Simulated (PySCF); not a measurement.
**HNC (hydrogen isocyanide) at 6 levels**

Aim: a comparison of 6 runs (HF/STO-3G, HF/3-21G, B3LYP/6-31G*, PBE0/aug-cc-pVTZ, SVWN5/aug-cc-pVTZ, r2SCAN/aug-cc-pVTZ) of HNC (hydrogen isocyanide). 

The calculation is run with PySCF 2.14.0.

2 further runs of the same task are left out: 2 set aside as unsound or not needed.

**Experimental background.**

For gaseous hydrogen isocyanide in its ground vibrational state, the rotational constant B of HN¹³C is 43545.6000 ± 0.0047 MHz (one standard deviation), from a fit that combines the J = 1–0 frequency observed in the dark cloud LDN 1512 with laboratory data [1]. Hyperfine structure in the same astronomical transition gives ¹⁴N quadrupole couplings eQq of 272.5 ± 5.1 kHz for HN¹³C, with the other hyperfine parameters held fixed, and 288.2 ± 7.1 kHz for DNC [1]. An earlier laboratory value for HNC, quoted in the same paper, is 264.5 ± 4.6 kHz, which agrees with that for HN¹³C within the uncertainties [1]. Deuteration alters the zero-point averaging, which may explain part of the higher DNC value. The deuterium coupling in DNC is 265.9 ± 8.3 kHz [1].

A weak emission band near 3650 cm⁻¹, recovered by spectral reconstruction after photolysis of methyl cyanoformate at 193 nm, is tentatively assigned to the N–H stretch [2]. Anharmonicity places this fundamental roughly 170 cm⁻¹ below the harmonic wavenumber. The N–C stretch lies at 2027.6 cm⁻¹ in solid argon at 5 K, with a matrix-site variant at 2023.5 cm⁻¹ that weakens on annealing [4]. Circumstellar HNC around V4334 Sgr absorbs at 21.61 µm [3], a position that matches the bending fundamental, near 460 cm⁻¹.

Sources

[1] "Hyperfine structure in the J = 1-0 transitions of DCO+, DNC, and HN13C: astronomical observations and quantum-chemical calculations" (2009, arXiv:0909.0390)
[2] "Predissociation of methyl cyanoformate: The HCN and HNC channels" (2016, arXiv:1606.06230)
[3] "The infrared view of dust and molecules around V4334 Sgr (Sakurai's Object): a 20-year retrospective" (2020, arXiv:2002.00907)
[4] "Cyanides, Isocyanides, and Hydrides of Zn, Cd and Hg from Metal Atom and HCN Reactions: Matrix Infrared Spectra and Electronic Structure Calculations" (2021, doi:10.1002/cphc.202100011)

The runs below aren't set against these values.

### 1 The system as given

The species is HNC (3 atoms), meant as a singlet with charge 0. As SMILES, `[C-]#[NH+]`. The shape is that of a GFN2-xTB optimisation.

Bond lengths: C1–N2 1.158 Å, N2–H3 0.998 Å. Angles: C1–N2–H3 180.0°.

### 2 The energy at HF/STO-3G (run 1)

The input, input.py:

```python
# hydrogen isocyanide
from pyscf import gto

mol = gto.Mole()
mol.atom = '''
C   -0.621730   0.881050  -0.240870
N    0.030280  -0.042450   0.011770
H    0.591450  -0.838600   0.229100
'''
mol.max_memory = 1860
mol.verbose = 3
mol.spin = 0
mol.basis = 'sto-3g'
mol.charge = 0
mol.build()

mf = mol.RHF()
mf.conv_tol = 1e-10
mf.kernel()
if not mf.converged:
    mf = mf.newton().run(mf.mo_coeff, mf.mo_occ)

etot = mf.e_tot
print('E(%s) = %.9f' % ('HF', etot))
```

On the command line:

```sh
$ OMP_NUM_THREADS=1 python input.py
```

The program printed:

```text
converged SCF energy = -91.6438511338495
E(HF) = -91.643851134
```

It took 0.87 s on 1 thread of Intel Xeon at 2.70GHz, shared host; peak memory 0.12 GiB.

### 3 A single-point energy at HF/3-21G (run 2)

The input, input.py:

```python
from pyscf import gto

molecule = gto.M(
    atom='''
C   -0.621730   0.881050  -0.240870
N    0.030280  -0.042450   0.011770
H    0.591450  -0.838600   0.229100
''',
    basis='3-21g',
    verbose=3,
    max_memory=1860,
)

hf = molecule.RHF()
hf.conv_tol = 1e-10
hf.kernel()
if not hf.converged:
    hf = hf.newton().run(hf.mo_coeff, hf.mo_occ)

e_tot = hf.e_tot
print(f'total energy: {e_tot:.8f} hartree')
```

On the command line:

```sh
$ OMP_NUM_THREADS=1 python input.py
```

The program printed:

```text
converged SCF energy = -92.339493785198
total energy: -92.33949379 hartree
```

It took 1.3 s on 1 thread of Intel Xeon at 2.70GHz, shared host; peak memory 0.12 GiB.

Runs 3 to 5 aren't shown in full; the table further down has their settings and results.

### 4 A single-point energy at r2SCAN/aug-cc-pVTZ (run 6)

The input, run.py:

```python
from pyscf import gto, dft

mol = gto.M(
    atom=[
    ('C', (-0.621730, 0.881050, -0.240870)),
    ('N', (0.030280, -0.042450, 0.011770)),
    ('H', (0.591450, -0.838600, 0.229100)),
],
    verbose=3,
    max_memory=1860,
    charge=0,
    basis='aug-cc-pvtz',
)

mf = dft.RKS(mol, xc='r2scan')
mf.conv_tol = 1e-10
mf.grids.level = 5
mf.kernel()
if not mf.converged:
    mf = mf.newton().run(mf.mo_coeff, mf.mo_occ)

e_tot = mf.e_tot
print('Final energy', e_tot)
```

On the command line:

```sh
$ OMP_NUM_THREADS=1 python run.py
```

The program printed:

```text
converged SCF energy = -93.3797065049493
Final energy -93.37970650494927
```

It took 20 s on 1 thread of Intel Xeon at 2.70GHz, shared host; peak memory 0.64 GiB.

### 5 All runs side by side

```tsv
run	level	integration grid	energy (Eh)	dipole moment (D)	HOMO energy (eV)	LUMO energy (eV)	wall time
1	HF/STO-3G	–	-91.643851	2.47	-10.83	10.05	0.87 s
2	HF/3-21G	–	-92.339494	2.85	-12.84	5.94	1.3 s
3	B3LYP/6-31G* (spherical functions)	5	-93.392739	3.00	-8.38	0.91	3.6 s
4	PBE0/aug-cc-pVTZ	5	-93.321654	3.10	-9.18	-0.19	14 s
5	SVWN5/aug-cc-pVTZ	5	-92.629651	3.21	-7.57	-1.07	6 s
6	r2SCAN/aug-cc-pVTZ	5	-93.379707	3.16	-7.97	-0.49	20 s
```

### 6 Summary of results

| quantity | value |
| --- | --- |
| run 6: total energy | -93.37971 Eh |
| run 6: dipole moment | 3.16 D |
| run 6: HOMO energy | -7.97 eV |
| run 6: LUMO energy | -0.49 eV |
| run 6: HOMO–LUMO gap | 7.48 eV |

What this shows: The dipole moment (its size) runs from 2.47 D (HF/STO-3G) to 3.21 D (SVWN5/aug-cc-pVTZ). The two ends differ in method and basis. The HOMO–LUMO gap runs from 6.51 eV (SVWN5/aug-cc-pVTZ) to 20.88 eV (HF/STO-3G). Totals of different functionals can't be ranked against each other. In run 1 the basis is minimal, so the values are rough. All runs together took 45 s, the longest 20 s.
